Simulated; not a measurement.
# AlH3 (triplet): correlated methods under varied settings at scale of all distances = 1.510

Aim: run AlH3 (triplet) at one geometry under a spread of methods and options, and see what each costs and gives.

The runs use an electronic-structure code, Gaussian basis; the settings change from run to run.

19 further runs of the same task are left out: 14 that didn't finish, 5 set aside as unsound or not needed.

### 1 What is computed

The geometry derives from a PBE0/def2-TZVP stationary point (not a proven minimum). All distances are scaled together.

4 atoms, charge 0, spin multiplicity 3.

Atoms are counted from 1 here; the program's logs count them from 0.

No contacts short enough for the rule that draws bonds.

### 2 FCI/6-31G

Contents of in.yaml:

```yaml
crystal:
  periodic: [false, false, false]
  atoms:
    - {symbol: Al, position_ang: [0.000000, 0.112363, -0.144406]}
    - {symbol: H, position_ang: [0.000000, -2.072338, -1.138513]}
    - {symbol: H, position_ang: [0.635182, -0.467758, 2.502056]}
    - {symbol: H, position_ang: [-0.635182, -0.467758, 2.502056]}
basis:
  gaussian: {orbitals: 6-31G}
magnetization: {spin_polarized: false, initial_magnetization: 2}
hamiltonian: {pseudopotentials: {relativity: none}}
correlation: {method: fci, electrons: outside_noble_gas}
```

Started as:

```bash
> dft run in.yaml --threads 1 --pin off --events-out ev --progress --plain --max-ram 2393MiB
```

The program printed:

```text
Functional definition: HF
  name "HF"
  cite "Fock, Z. Phys. 61, 126 (1930) doi:10.1007/BF01340294"
  parent pbe
  exchange = exact_x
  correlation = 0
393 factors; integrals over basis functions are off by at most 8.6e-8 eV
mean field evaluation 1: about -6622.0365 eV, gradient 4.6e0 eV
mean field evaluation 2: about -6622.0369 eV, gradient 4.6e0 eV
mean field evaluation 4: about -6622.8986 eV, gradient 1.9e0 eV
mean field evaluation 8: about -6623.0577 eV, gradient 5.7e-4 eV
mean field evaluation 16: about -6620.8259 eV, gradient 2.0e0 eV
mean field evaluation 32: about -6623.0577 eV, gradient 1.1e-5 eV
mean field evaluation 64: about -6622.0039 eV, gradient 2.8e0 eV
mean field -6623.05773851 eV, -243.3928826205 hartree, gradient 2.8e-6 eV, S^2 2.000000; 12 other end points of the search recorded, 0 dependent functions left out
mean field evaluation 96: about -6621.6740 eV, gradient 5.6e0 eV
mean field evaluation 128: about -6623.1786 eV, gradient 1.1e0 eV
mean field evaluation 160: about -6622.3446 eV, gradient 2.8e-2 eV
determinant -6623.05773851 eV, -243.3928826205 hartree, with singles and doubles -6625.23871138 eV, -243.4730318952 hartree
determinant -6622.22204514 eV, -243.3621714557 hartree, with singles and doubles -6624.48138459 eV, -243.4452006490 hartree
determinant -6620.87489461 eV, -243.3126645869 hartree, with singles and doubles -6622.43256399 eV, -243.3699078806 hartree
5 core orbitals not correlated: weight in the atoms' cores, before any rotation towards them, 1.000 or more for the frozen orbitals, at most 0.000 for the correlated occupied ones
reference -6623.05773851 eV, -243.3928826205 hartree; 4, 2 occupied and 10, 12 virtual orbitals, 393 factors
state -6625.27240575 eV, -243.4742701406 hartree
Total energy: -6625.27240575 eV, -243.4742701406 hartree
```

It took 0.91 s on 1 thread of Arm Neoverse V1, shared host.

From the report: 66,240 determinants, symmetry A''.

### 3 MP2 on ROHF/cc-pVDZ

Edit in.yaml of step 2 so:

```diff
@@ -8,5 +8,4 @@
 basis:
-  gaussian: {orbitals: 6-31G}
+  gaussian: {orbitals: cc-pVDZ}
 magnetization: {spin_polarized: false, initial_magnetization: 2}
-hamiltonian: {pseudopotentials: {relativity: none}}
-correlation: {method: fci, electrons: outside_noble_gas}
+correlation: {method: mp2, electrons: valence}
```

Launched as before.

The program printed, shortened:

```text
Functional definition: HF
  name "HF"
  cite "Fock, Z. Phys. 61, 126 (1930) doi:10.1007/BF01340294"
  parent pbe
[...]
313 factors; integrals over basis functions are off by at most 9.6e-4 eV
[...]
mean field -6623.72098154 eV, -243.4172563524 hartree, gradient 3.1e-6 eV, S^2 2.000000; 12 other end points of the search recorded, 0 dependent functions left out
[...]
5 core orbitals not correlated: weight in the atoms' cores, before any rotation towards them, 1.000 or more for the frozen orbitals, at most 0.000 for the correlated occupied ones
reference -6623.72098154 eV, -243.4172563524 hartree; 4, 2 occupied and 24, 26 virtual orbitals, 313 factors
second order -1.90655704 eV of doubles, -0.07894833 eV of singles
Total energy: -6625.70648692 eV, -243.4902223291 hartree
```

Run time: 0.75 s. Hardware: 1 thread of Arm Neoverse V1, shared host.

### 4 HF/cc-pVDZ

Edit in.yaml of step 3 so:

```diff
@@ -8,4 +8,5 @@
 basis:
-  gaussian: {orbitals: cc-pVDZ}
-magnetization: {spin_polarized: false, initial_magnetization: 2}
-correlation: {method: mp2, electrons: valence}
+  gaussian: {orbitals: cc-pVDZ, point_charges: [{charge: 0.50, position_ang: [3.646, -0.471, 0.600]}]}
+magnetization: {spin_polarized: true, initial_magnetization: 2}
+hamiltonian: {xc: hf}
+output: {forces: true, orbitals: {seedname: orbitals}}
```

Same command.

The program printed, shortened:

```text
Functional definition: HF
  name "HF"
  cite "Fock, Z. Phys. 61, 126 (1930) doi:10.1007/BF01340294"
  parent pbe
[...]
313 factors; integrals over basis functions are off by at most 9.6e-4 eV
[...]
mean field -6624.17951808 eV, -243.4341072594 hartree, gradient 2.5e-5 eV, S^2 2.197139; 4 other end points of the search recorded, 0 dependent functions left out
[...]
reference -6624.17951808 eV, -243.4341072594 hartree; 9, 7 occupied and 24, 26 virtual orbitals, 313 factors
Total energy: -6624.17951808 eV, -243.4341072594 hartree
Atom 0 at     0.000000     0.112363    -0.144406 Å, force     0.243089    -0.516282    -0.026893 eV/Å
Atom 1 at     0.000000    -2.072338    -1.138513 Å, force     0.000501     0.455119     0.208916 eV/Å
Atom 2 at     0.635182    -0.467758     2.502056 Å, force    -4.428002     0.034968    -0.148440 eV/Å
Atom 3 at    -0.635182    -0.467758     2.502056 Å, force     4.363187    -0.005390     0.020645 eV/Å
Dipole moment:    -0.231072     0.065309     0.027289 e Å
```

Wall time 0.54 s (1 thread of Arm Neoverse V1, shared host).

From the report: ⟨S²⟩ of the determinant 2.197 (pure triplet: 2.00).

### 5 CCSD(T) on ROHF/cc-pVDZ

Contents of in.yaml:

```yaml
crystal:
  periodic: [false, false, false]
  atoms:
    - {symbol: Al, position_ang: [0.000000, 0.112363, -0.144406]}
    - {symbol: H, position_ang: [0.000000, -2.072338, -1.138513]}
    - {symbol: H, position_ang: [0.635182, -0.467758, 2.502056]}
    - {symbol: H, position_ang: [-0.635182, -0.467758, 2.502056]}
basis:
  gaussian: {orbitals: cc-pVDZ}
magnetization: {spin_polarized: false, initial_magnetization: 2}
correlation: {method: ccsd_t, electrons: valence}
output: {forces: true}
```

Launched as before.

The program printed, shortened:

```text
Functional definition: HF
  name "HF"
  cite "Fock, Z. Phys. 61, 126 (1930) doi:10.1007/BF01340294"
  parent pbe
[...]
313 factors; integrals over basis functions are off by at most 9.6e-4 eV
[...]
mean field -6623.72098154 eV, -243.4172563524 hartree, gradient 3.1e-6 eV, S^2 2.000000; 16 other end points of the search recorded, 0 dependent functions left out
[...]
determinant -6623.72098154 eV, -243.4172563524 hartree, with singles and doubles -6626.65001987 eV, -243.5248965254 hartree
determinant -6622.90087177 eV, -243.3871178740 hartree, with singles and doubles -6625.92257428 eV, -243.4981633930 hartree
determinant -6622.47879067 eV, -243.3716066800 hartree, with singles and doubles -6625.30627857 eV, -243.4755149437 hartree
determinant -6621.64097381 eV, -243.3408174780 hartree, with singles and doubles -6623.81390433 eV, -243.4206712019 hartree
[...]
5 core orbitals not correlated: weight in the atoms' cores, before any rotation towards them, 1.000 or more for the frozen orbitals, at most 0.000 for the correlated occupied ones
reference -6623.72098154 eV, -243.4172563524 hartree; 4, 2 occupied and 24, 26 virtual orbitals, 313 factors
second order -1.90655704 eV of doubles, -0.07894833 eV of singles
cycle   1  -2.92811534 eV  change    9.2e-4 eV  update   3.1e-3
[...]
cycle  14  -2.93390488 eV  change   -1.4e-7 eV  update   3.6e-7
perturbative correction -0.05366435 eV, -0.0019721285 hartree
[...]
Total energy: -6626.70855077 eV, -243.5270474964 hartree
Atom 0 at     0.000000     0.112363    -0.144406 Å, force    -0.000000    -0.791399    -0.003307 eV/Å
Atom 1 at     0.000000    -2.072338    -1.138513 Å, force     0.000000     0.725086     0.338655 eV/Å
Atom 2 at     0.635182    -0.467758     2.502056 Å, force    -3.948541     0.033157    -0.167674 eV/Å
Atom 3 at    -0.635182    -0.467758     2.502056 Å, force     3.948541     0.033157    -0.167674 eV/Å
Dipole moment:    -0.000000     0.066140     0.017641 e Å
```

Wall time 2.4 s (1 thread of Arm Neoverse V1, shared host).

From the report: correlation -2.9876 eV; T1 0.058; largest double amplitude 0.11.

### 6 CCSDT(Q) on ROHF/cc-pVDZ

Edit in.yaml of step 5 so:

```diff
@@ -10,3 +10,2 @@
 magnetization: {spin_polarized: false, initial_magnetization: 2}
-correlation: {method: ccsd_t, electrons: valence}
-output: {forces: true}
+correlation: {method: ccsdt_q, electrons: outside_noble_gas, diis_vectors: 12}
```

The command is unchanged.

The program printed, shortened:

```text
Functional definition: HF
  name "HF"
  cite "Fock, Z. Phys. 61, 126 (1930) doi:10.1007/BF01340294"
  parent pbe
[...]
598 factors; integrals over basis functions are off by at most 1.4e-7 eV
[...]
mean field -6623.72101379 eV, -243.4172575376 hartree, gradient 3.2e-6 eV, S^2 2.000000; 16 other end points of the search recorded, 0 dependent functions left out
[...]
determinant -6623.72101379 eV, -243.4172575376 hartree, with singles and doubles -6626.65006393 eV, -243.5248981445 hartree
determinant -6622.90090757 eV, -243.3871191899 hartree, with singles and doubles -6625.92261723 eV, -243.4981649717 hartree
determinant -6622.47883746 eV, -243.3716083993 hartree, with singles and doubles -6625.30632865 eV, -243.4755167840 hartree
determinant -6621.64101718 eV, -243.3408190719 hartree, with singles and doubles -6623.81406433 eV, -243.4206770816 hartree
determinant -6621.46420093 eV, -243.3343211947 hartree, with singles and doubles -6624.95312483 eV, -243.4625367829 hartree
determinant -6621.07143807 eV, -243.3198874258 hartree, with singles and doubles -6623.93243364 eV, -243.4250270734 hartree
determinant -6620.33529533 eV, -243.2928346789 hartree, with singles and doubles -6624.05488178 eV, -243.4295269599 hartree
5 core orbitals not correlated: weight in the atoms' cores, before any rotation towards them, 1.000 or more for the frozen orbitals, at most 0.000 for the correlated occupied ones
reference -6623.72101379 eV, -243.4172575376 hartree; 4, 2 occupied and 24, 26 virtual orbitals, 598 factors
second order -1.90658997 eV of doubles, -0.07894727 eV of singles
cycle   1  -2.52156060 eV  change   -5.3e-1 eV  update   8.8e-2
[...]
cycle  20  -3.01193342 eV  change    6.1e-7 eV  update   7.4e-7
perturbative correction -0.00175654 eV, -0.0000645517 hartree
Total energy: -6626.73470375 eV, -243.5280086007 hartree
```

Wall time 5.5 s (1 thread of Arm Neoverse V1, shared host).

From the report: correlation -3.0137 eV; T1 0.060; largest double amplitude 0.12.

### 7 The runs in one table

Where basis and cores are those of an earlier FCI/cc-pVDZ run (-6626.7353 eV), and the state is the same kind, the miss against it is given.

| level | correlated | functions | energy (eV) | from FCI (meV) | time |
| --- | --- | --- | --- | --- | --- |
| FCI/6-31G | outside noble gas | 19 | -6625.2724 |  | 0.91 s |
| MP2 on ROHF/cc-pVDZ | valence | 33 | -6625.7065 | 1028.8 | 0.75 s |
| HF/cc-pVDZ (beside a point charge) |  | 33 | -6624.1795 |  | 0.54 s |
| CCSD(T) on ROHF/cc-pVDZ | valence | 33 | -6626.7086 | 26.8 | 2.4 s |
| CCSDT(Q) on ROHF/cc-pVDZ | outside noble gas | 33 | -6626.7347 | 0.6 | 5.5 s |

### 8 Outcome

```
quantity                                       value
    runs                                           5
quickest  HF/cc-pVDZ (beside a point charge), 0.54 s
 slowest             CCSDT(Q) on ROHF/cc-pVDZ, 5.5 s
```

**Reading.** Total energies in different bases, with other cores or another treatment of relativity can't be set against each other. CCSDT(Q) on ROHF/cc-pVDZ took 10 times as long as HF/cc-pVDZ (beside a point charge); the jobs differ in more than the method. Among the correlated runs with a miss given, it spans +1 to +1029 meV.
